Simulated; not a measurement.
# SiPNH (doublet): correlated methods under varied settings at a displaced geometry (v1)

Aim: run SiPNH (doublet) at one geometry under a spread of methods and options, and see what each costs and gives.

Method: the settings change from run to run; program: unnamed code, Gaussian basis.

27 further runs of the same task are left out: 2 for a known fault of the program, 11 that didn't finish, 14 set aside as unsound or not needed. Runs told in other sessions of the task aren't counted.

**1. The geometry**

The geometry is a PBE0/def2-TZVP stationary point (not a proven minimum) with its atoms shifted at random (size 0.040 Å).

4 atoms, charge 0, spin multiplicity 2.

Atoms are counted from 1 here; the program's logs count them from 0.

Bond lengths: P1–N2 1.647 Å, P1–H4 1.411 Å, N2–Si3 1.624 Å. Angles: N2–P1–H4 98.2°, P1–N2–Si3 175.1°.

**2. HF (UHF)/6-31G***

Input file in.yaml:

```yaml
crystal:
  periodic: [false, false, false]
  atoms:
    - {symbol: P, position_ang: [-0.016955, -0.100698, 1.543593]}
    - {symbol: N, position_ang: [-0.017788, 0.038834, -0.097377]}
    - {symbol: Si, position_ang: [0.030176, 0.046011, -1.720591]}
    - {symbol: H, position_ang: [-0.072601, 1.272722, 1.861921]}
basis:
  gaussian: {orbitals: "6-31G*"}
magnetization: {spin_polarized: true, initial_magnetization: 1}
hamiltonian: {xc: hf}
output: {orbitals: {seedname: orbitals}}
```

Started as:

```sh
$ dft run in.yaml --threads 1 --pin off --events-out ev --progress --plain --max-ram 2393MiB
```

Log:

```text
Functional definition: HF
  name "HF"
  cite "Fock, Z. Phys. 61, 126 (1930) doi:10.1007/BF01340294"
  parent pbe
  exchange = exact_x
  correlation = 0
503 factors; integrals over basis functions are off by at most 1.1e-3 eV
mean field evaluation 1: about -18626.5788 eV, gradient 2.4e1 eV
mean field evaluation 2: about -18626.6262 eV, gradient 2.4e1 eV
mean field evaluation 4: about -18629.6558 eV, gradient 2.7e0 eV
mean field evaluation 8: about -18629.7896 eV, gradient 4.5e-1 eV
mean field evaluation 16: about -18629.8378 eV, gradient 4.9e-4 eV
mean field evaluation 32: about -18629.2055 eV, gradient 2.6e0 eV
mean field evaluation 64: about -18629.6897 eV, gradient 8.9e-1 eV
mean field evaluation 96: about -18626.3059 eV, gradient 7.0e0 eV
mean field evaluation 128: about -18627.1494 eV, gradient 4.0e0 eV
mean field -18629.83779525 eV, -684.6339112177 hartree, gradient 2.8e-5 eV, S^2 0.914354; 2 other end points of the search recorded, 0 dependent functions left out
reference -18629.83779525 eV, -684.6339112177 hartree; 19, 18 occupied and 36, 37 virtual orbitals, 503 factors
Total energy: -18629.83779525 eV, -684.6339112177 hartree
```

Wall time 1.8 s (1 thread of Arm Neoverse V1, shared host).

From the report: ⟨S²⟩ of the determinant 0.914 (pure doublet: 0.75).

**3. BCCD on UHF/cc-pVDZ**

in.yaml, as its differences from that of step 2:

```diff
@@ -8,5 +8,4 @@
 basis:
-  gaussian: {orbitals: "6-31G*"}
+  gaussian: {orbitals: cc-pVDZ}
 magnetization: {spin_polarized: true, initial_magnetization: 1}
-hamiltonian: {xc: hf}
-output: {orbitals: {seedname: orbitals}}
+correlation: {method: bccd, electrons: valence}
```

The command is unchanged.

Log:

```text
Functional definition: HF
  name "HF"
  cite "Fock, Z. Phys. 61, 126 (1930) doi:10.1007/BF01340294"
  parent pbe
  exchange = exact_x
  correlation = 0
557 factors; integrals over basis functions are off by at most 1.3e-3 eV
mean field evaluation 1: about -18627.6836 eV, gradient 2.3e1 eV
mean field evaluation 2: about -18627.7280 eV, gradient 2.3e1 eV
mean field evaluation 4: about -18630.5511 eV, gradient 2.6e0 eV
mean field evaluation 8: about -18630.6894 eV, gradient 4.6e-1 eV
mean field evaluation 16: about -18630.7409 eV, gradient 3.6e-4 eV
mean field evaluation 32: about -18630.6906 eV, gradient 6.5e-1 eV
mean field evaluation 64: about -18627.1737 eV, gradient 3.1e0 eV
mean field evaluation 96: about -18628.4714 eV, gradient 3.7e-1 eV
mean field evaluation 128: about -18627.6885 eV, gradient 3.0e-1 eV
mean field evaluation 160: about -18627.7066 eV, gradient 1.5e-1 eV
mean field evaluation 192: about -18627.3590 eV, gradient 1.1e0 eV
mean field evaluation 224: about -18628.3868 eV, gradient 3.7e-1 eV
mean field -18630.74086767 eV, -684.6670985170 hartree, gradient 8.0e-6 eV, S^2 0.926323; 9 other end points of the search recorded, 0 dependent functions left out
determinant -18630.74086767 eV, -684.6670985170 hartree, with singles and doubles -18640.86320144 eV, -685.0390874220 hartree
determinant -18628.48907849 eV, -684.5843467912 hartree, with singles and doubles -18638.39489825 eV, -684.9483789528 hartree
determinant -18628.28606952 eV, -684.5768863490 hartree, with singles and doubles -18637.31967711 eV, -684.9088653048 hartree
determinant -18627.70699922 eV, -684.5556059082 hartree, with singles and doubles -18636.76707203 eV, -684.8885574427 hartree
determinant -18627.68672517 eV, -684.5548608503 hartree, with singles and doubles -18638.22440858 eV, -684.9421135730 hartree
determinant -18627.46560768 eV, -684.5467349327 hartree, with singles and doubles -18637.92409063 eV, -684.9310770920 hartree
11 core orbitals not correlated: weight in the atoms' cores, before any rotation towards them, 1.000 or more for the frozen orbitals, at most 0.000 for the correlated occupied ones
reference -18630.74086767 eV, -684.6670985170 hartree; 8, 7 occupied and 36, 37 virtual orbitals, 557 factors
second order -9.15393639 eV of doubles, -0.00000000 eV of singles
cycle   1  -10.05432712 eV  change    6.8e-2 eV  update   2.4e-2
cycle   2  -10.09169025 eV  change   -3.7e-2 eV  update   1.0e-2
cycle   3  -10.08598688 eV  change    5.7e-3 eV  update   7.5e-3
cycle   4  -10.07870078 eV  change    7.3e-3 eV  update   4.6e-3
cycle   5  -10.08210372 eV  change   -3.4e-3 eV  update   2.7e-3
cycle   6  -10.08181410 eV  change    2.9e-4 eV  update   1.4e-3
cycle   7  -10.08163182 eV  change    1.8e-4 eV  update   7.0e-4
cycle   8  -10.08150894 eV  change    1.2e-4 eV  update   3.8e-4
cycle   9  -10.08144096 eV  change    6.8e-5 eV  update   1.9e-4
cycle  10  -10.08138039 eV  change    6.1e-5 eV  update   8.5e-5
cycle  11  -10.08142906 eV  change   -4.9e-5 eV  update   4.8e-5
cycle  12  -10.08139921 eV  change    3.0e-5 eV  update   2.5e-5
cycle  13  -10.08140519 eV  change   -6.0e-6 eV  update   1.4e-5
WARN: the results are in doubt because among natural orbitals full CI differs from the method by -0.121 eV
Total energy: -18640.82227286 eV, -685.0375833243 hartree
In doubt: among natural orbitals full CI differs from the method by -0.121 eV
```

Run time: 9.5 s. Hardware: 1 thread of Arm Neoverse V1, shared host.

From the report: ⟨S²⟩ of the determinant 0.926 (pure doublet: 0.75); correlation -10.0814 eV; largest double amplitude 0.07. The program marks this result as in doubt; its last lines say why.

**4. CISD/cc-pVDZ**

in.yaml, as its differences from that of step 3:

```diff
@@ -9,3 +9,5 @@
   gaussian: {orbitals: cc-pVDZ}
-magnetization: {spin_polarized: true, initial_magnetization: 1}
-correlation: {method: bccd, electrons: valence}
+magnetization: {spin_polarized: false, initial_magnetization: 1}
+correlation: {active_space: {ras: {orbitals: [7, 1, 36], electrons: 15, max_holes: 2, max_particles: 2}, fixed_orbitals: true}}
+scf: {lower_state_search: full}
+output: {forces: true}
```

Launched as before.

Log:

```text
Functional definition: HF
  name "HF"
  cite "Fock, Z. Phys. 61, 126 (1930) doi:10.1007/BF01340294"
  parent pbe
  exchange = exact_x
  correlation = 0
557 factors; integrals over basis functions are off by at most 1.3e-3 eV
mean field evaluation 1: about -18627.7152 eV, gradient 3.2e1 eV
mean field evaluation 2: about -18627.7590 eV, gradient 3.2e1 eV
mean field evaluation 4: about -18630.4228 eV, gradient 3.3e0 eV
mean field evaluation 8: about -18630.5043 eV, gradient 3.7e-1 eV
mean field evaluation 16: about -18628.1393 eV, gradient 6.3e0 eV
mean field evaluation 32: about -18630.4579 eV, gradient 1.8e0 eV
mean field evaluation 64: about -18630.5065 eV, gradient 7.4e-7 eV
mean field evaluation 96: about -18630.5065 eV, gradient 7.4e-6 eV
mean field evaluation 128: about -18630.5065 eV, gradient 2.2e-6 eV
mean field -18630.50650702 eV, -684.6584859222 hartree, gradient 6.5e-6 eV, S^2 0.750000; 8 other end points of the search recorded, 0 dependent functions left out
reference -18630.50650702 eV, -684.6584859222 hartree; 19, 18 occupied and 36, 37 virtual orbitals, 557 factors
state -18639.56436356 eV, -684.9913560102 hartree
the calculation of the forces begins
Total energy: -18639.56436356 eV, -684.9913560102 hartree
Atom 0 at    -0.016955    -0.100698     1.543593 Å, force     0.001840    -0.628689     1.028717 eV/Å
Atom 1 at    -0.017788     0.038834    -0.097377 Å, force     0.094348     0.152859    -2.821400 eV/Å
Atom 2 at     0.030176     0.046011    -1.720591 Å, force    -0.072204    -0.036604     1.660266 eV/Å
Atom 3 at    -0.072601     1.272722     1.861921 Å, force    -0.023983     0.512434     0.132417 eV/Å
Dipole moment:     0.009289     0.099647    -0.289305 e Å
```

It took 18 s on 1 thread of Arm Neoverse V1, shared host; peak memory 0.27 GiB.

From the report: 164,852 determinants.

**5. CCSD(T) on UHF/6-31G***

Input file in.yaml:

```yaml
crystal:
  periodic: [false, false, false]
  atoms:
    - {symbol: P, position_ang: [-0.016955, -0.100698, 1.543593]}
    - {symbol: N, position_ang: [-0.017788, 0.038834, -0.097377]}
    - {symbol: Si, position_ang: [0.030176, 0.046011, -1.720591]}
    - {symbol: H, position_ang: [-0.072601, 1.272722, 1.861921]}
basis:
  gaussian: {orbitals: "6-31G*", fitting: {mean_field: def2-universal-jkfit}}
magnetization: {spin_polarized: true, initial_magnetization: 1}
correlation: {method: ccsd_t, electrons: valence}
accuracy: high
```

The command is unchanged.

Log:

```text
Functional definition: HF
  name "HF"
  cite "Fock, Z. Phys. 61, 126 (1930) doi:10.1007/BF01340294"
  parent pbe
  exchange = exact_x
  correlation = 0
351 factors; integrals over basis functions are off by at most 8.6e-2 eV
mean field evaluation 1: about -18626.6310 eV, gradient 2.4e1 eV
mean field evaluation 2: about -18627.0617 eV, gradient 2.4e1 eV
mean field evaluation 4: about -18629.7505 eV, gradient 9.5e-1 eV
mean field evaluation 8: about -18629.8119 eV, gradient 3.3e-1 eV
mean field evaluation 16: about -18629.7507 eV, gradient 9.5e-1 eV
mean field evaluation 32: about -18629.7440 eV, gradient 8.4e-1 eV
mean field evaluation 64: about -18627.3702 eV, gradient 2.8e-3 eV
mean field evaluation 96: about -18626.8075 eV, gradient 6.1e-1 eV
mean field evaluation 128: about -18626.8058 eV, gradient 2.5e-2 eV
mean field evaluation 160: about -18626.6230 eV, gradient 1.8e-1 eV
mean field -18629.83606476 eV, -684.6338476236 hartree, gradient 1.3e-8 eV, S^2 0.914487; 9 other end points of the search recorded, 0 dependent functions left out
determinant -18629.83606476 eV, -684.6338476236 hartree, with singles and doubles -18639.52347429 eV, -684.9898533574 hartree
determinant -18627.59311047 eV, -684.5514205736 hartree, with singles and doubles -18637.05490060 eV, -684.8991349477 hartree
determinant -18627.37016269 eV, -684.5432273940 hartree, with singles and doubles -18635.97209751 eV, -684.8593426681 hartree
determinant -18626.80596788 eV, -684.5224936170 hartree, with singles and doubles -18635.43430952 eV, -684.8395793237 hartree
determinant -18626.76505497 eV, -684.5209900952 hartree, with singles and doubles -18636.86929063 eV, -684.8923139070 hartree
determinant -18626.62094940 eV, -684.5156943132 hartree, with singles and doubles -18636.62416315 eV, -684.8833056380 hartree
11 core orbitals not correlated: weight in the atoms' cores, before any rotation towards them, 1.000 or more for the frozen orbitals, at most 0.000 for the correlated occupied ones
reference -18629.83606476 eV, -684.6338476236 hartree; 8, 7 occupied and 36, 37 virtual orbitals, 351 factors
second order -8.77982379 eV of doubles, -0.00000000 eV of singles
cycle   1  -9.68722978 eV  change    1.8e-4 eV  update   2.8e-3
cycle   2  -9.68931926 eV  change   -2.1e-3 eV  update   1.9e-3
cycle   3  -9.68820985 eV  change    1.1e-3 eV  update   9.4e-4
cycle   4  -9.68900749 eV  change   -8.0e-4 eV  update   4.6e-4
cycle   5  -9.68982047 eV  change   -8.1e-4 eV  update   1.7e-4
cycle   6  -9.69009535 eV  change   -2.7e-4 eV  update   8.1e-5
cycle   7  -9.69000747 eV  change    8.8e-5 eV  update   4.5e-5
cycle   8  -9.68997878 eV  change    2.9e-5 eV  update   2.1e-5
cycle   9  -9.68996792 eV  change    1.1e-5 eV  update   1.1e-5
cycle  10  -9.68997468 eV  change   -6.8e-6 eV  update   3.4e-6
cycle  11  -9.68997392 eV  change    7.6e-7 eV  update   1.5e-6
cycle  12  -9.68997389 eV  change    2.4e-8 eV  update   6.4e-7
cycle  13  -9.68997373 eV  change    1.7e-7 eV  update   3.1e-7
cycle  14  -9.68997394 eV  change   -2.2e-7 eV  update   1.5e-7
cycle  15  -9.68997413 eV  change   -1.9e-7 eV  update   7.2e-8
cycle  16  -9.68997415 eV  change   -1.5e-8 eV  update   3.9e-8
cycle  17  -9.68997419 eV  change   -3.7e-8 eV  update   1.0e-7
cycle  18  -9.68997418 eV  change    6.4e-9 eV  update   3.4e-8
cycle  19  -9.68997417 eV  change    4.3e-9 eV  update   1.2e-8
cycle  20  -9.68997417 eV  change    1.5e-9 eV  update   5.3e-9
cycle  21  -9.68997417 eV  change  -7.6e-10 eV  update   2.1e-9
cycle  22  -9.68997417 eV  change   -1.0e-9 eV  update  9.9e-10
cycle  23  -9.68997418 eV  change   -1.4e-9 eV  update  5.5e-10
perturbative correction -0.43769865 eV, -0.0160851286 hartree
Total energy: -18639.96373759 eV, -685.0060327351 hartree
```

It took 9 s on 1 thread of Arm Neoverse V1, shared host.

From the report: ⟨S²⟩ of the determinant 0.914 (pure doublet: 0.75); correlation -10.1277 eV; T1 0.040; largest double amplitude 0.07.

**6. MRCISD+Q(relaxed)(5,7)/STO-3G**

Input file in.yaml:

```yaml
crystal:
  periodic: [false, false, false]
  atoms:
    - {symbol: P, position_ang: [-0.016955, -0.100698, 1.543593]}
    - {symbol: N, position_ang: [-0.017788, 0.038834, -0.097377]}
    - {symbol: Si, position_ang: [0.030176, 0.046011, -1.720591]}
    - {symbol: H, position_ang: [-0.072601, 1.272722, 1.861921]}
basis:
  gaussian: {orbitals: STO-3G}
magnetization: {spin_polarized: false, initial_magnetization: 1}
correlation: {method: fic_mrcisd_q_relaxed, electrons: outside_noble_gas, active_space: {window: {electrons: 5, orbitals: 7}, states: [{multiplicity: 2, weights: [1, 1]}]}}
```

The command is unchanged.

Log:

```text
Functional definition: HF
  name "HF"
  cite "Fock, Z. Phys. 61, 126 (1930) doi:10.1007/BF01340294"
  parent pbe
  exchange = exact_x
  correlation = 0
419 factors; integrals over basis functions are off by at most 2.7e-8 eV
mean field evaluation 1: about -18413.5889 eV, gradient 2.3e1 eV
mean field evaluation 2: about -18413.6377 eV, gradient 2.3e1 eV
mean field evaluation 4: about -18415.6447 eV, gradient 1.2e0 eV
mean field evaluation 8: about -18415.6964 eV, gradient 1.2e-3 eV
mean field evaluation 16: about -18413.2573 eV, gradient 2.7e0 eV
mean field -18415.69515510 eV, -676.7643143433 hartree, gradient 9.2e-7 eV, S^2 0.750000; 1 other end points of the search recorded, 0 dependent functions left out
reference -18415.69515510 eV, -676.7643143433 hartree; 19, 18 occupied and 5, 6 virtual orbitals, 419 factors
state -18418.01100693 eV, -676.8494203285 hartree
state -18414.70105852 eV, -676.7277819678 hartree
contracted CI cycle   1: correlation -0.00000000 eV, -0.0000000000 hartree, residual 1.08e1 eV
contracted CI cycle   2: correlation -2.41751861 eV, -0.0888421702 hartree, residual 3.06e0 eV
contracted CI cycle   3: correlation -2.62935993 eV, -0.0966271951 hartree, residual 1.49e0 eV
contracted CI cycle   4: correlation -2.67195752 eV, -0.0981926277 hartree, residual 6.40e-1 eV
contracted CI cycle   5: correlation -2.68022125 eV, -0.0984963141 hartree, residual 2.74e-1 eV
contracted CI cycle   6: correlation -2.68174574 eV, -0.0985523381 hartree, residual 1.26e-1 eV
contracted CI cycle   7: correlation -2.68208497 eV, -0.0985648045 hartree, residual 4.81e-2 eV
contracted CI cycle   8: correlation -2.68214488 eV, -0.0985670063 hartree, residual 2.00e-2 eV
contracted CI cycle   9: correlation -2.68215388 eV, -0.0985673369 hartree, residual 7.14e-3 eV
contracted CI cycle  10: correlation -2.68215510 eV, -0.0985673818 hartree, residual 2.90e-3 eV
contracted CI cycle  11: correlation -2.68215528 eV, -0.0985673885 hartree, residual 1.54e-3 eV
state -18418.01100693 eV, -676.8494203285 hartree; corrected -18420.88420296 eV, -676.9550083350 hartree
contracted CI cycle   1: correlation -0.00000000 eV, -0.0000000000 hartree, residual 1.03e1 eV
contracted CI cycle   2: correlation -2.31318222 eV, -0.0850078788 hartree, residual 2.94e0 eV
contracted CI cycle   3: correlation -2.52444770 eV, -0.0927717417 hartree, residual 1.70e0 eV
contracted CI cycle   4: correlation -2.58436617 eV, -0.0949737049 hartree, residual 8.05e-1 eV
contracted CI cycle   5: correlation -2.67193492 eV, -0.0981917971 hartree, residual 2.57e0 eV
contracted CI cycle   6: correlation -2.53417102 eV, -0.0931290672 hartree, residual 1.34e0 eV
contracted CI cycle   7: correlation -2.56272556 eV, -0.0941784273 hartree, residual 4.34e-1 eV
contracted CI cycle   8: correlation -2.56756376 eV, -0.0943562278 hartree, residual 1.87e-1 eV
contracted CI cycle   9: correlation -2.56837432 eV, -0.0943860154 hartree, residual 1.18e-1 eV
contracted CI cycle  10: correlation -2.56873855 eV, -0.0943994007 hartree, residual 7.16e-2 eV
contracted CI cycle  11: correlation -2.56954999 eV, -0.0944292204 hartree, residual 2.72e-1 eV
contracted CI cycle  12: correlation -2.56845855 eV, -0.0943891107 hartree, residual 8.38e-2 eV
contracted CI cycle  13: correlation -2.56864973 eV, -0.0943961366 hartree, residual 4.04e-2 eV
contracted CI cycle  14: correlation -2.56869627 eV, -0.0943978468 hartree, residual 2.51e-2 eV
contracted CI cycle  15: correlation -2.56871391 eV, -0.0943984950 hartree, residual 1.72e-2 eV
contracted CI cycle  16: correlation -2.56872378 eV, -0.0943988576 hartree, residual 1.12e-2 eV
contracted CI cycle  17: correlation -2.56872951 eV, -0.0943990684 hartree, residual 1.29e-2 eV
contracted CI cycle  18: correlation -2.56871496 eV, -0.0943985337 hartree, residual 2.48e-2 eV
contracted CI cycle  19: correlation -2.56872360 eV, -0.0943988513 hartree, residual 6.52e-3 eV
contracted CI cycle  20: correlation -2.56872445 eV, -0.0943988822 hartree, residual 3.37e-3 eV
contracted CI cycle  21: correlation -2.56872475 eV, -0.0943988933 hartree, residual 1.89e-3 eV
state -18414.70105852 eV, -676.7277819678 hartree; corrected -18417.45502447 eV, -676.8289883501 hartree
Total energy: -18419.16961372 eV, -676.8919983425 hartree
```

Wall time 5.5 s (1 thread of Arm Neoverse V1, shared host).

From the report: 735 determinants; active occupations (of the averaged states) 1.88, 1.72, 0.85, 0.42, 0.12, 0.00, 0.00.

**7. All runs side by side**

Where basis and cores are those of an earlier RCCSDT(Q)/cc-pVDZ run (-18641.4215 eV), and the records show the same count of frozen orbitals and kind of state, the miss against it is given; a blank cell means that this couldn't be shown. † marks a result that the program doubts.

```
                                                 level         correlated  functions  energy (eV)  from RCCSDT(Q) (meV)   time
                                       HF (UHF)/6-31G*                            55  -18629.8378                        1.8 s
                                 BCCD on UHF/cc-pVDZ †            valence         55  -18640.8223                 599.2  9.5 s
                                          CISD/cc-pVDZ  outside noble gas         55  -18639.5644                1857.1   18 s
                                 CCSD(T) on UHF/6-31G*            valence         55  -18639.9637                          9 s
MRCISD+Q(relaxed)(5,7)/STO-3G (mean of several states)  outside noble gas         24  -18419.1696                        5.5 s
```

**8. Results**

| quantity | value |
| --- | --- |
| runs | 5 |
| quickest | HF (UHF)/6-31G*, 1.8 s |
| slowest | CISD/cc-pVDZ, 18 s |

Total energies in different bases, with other cores or another treatment of relativity can't be set against each other. CISD/cc-pVDZ took 10 times as long as HF (UHF)/6-31G*; the jobs differ in more than the method. Among the correlated runs with a miss given, it spans +599 to +1857 meV.
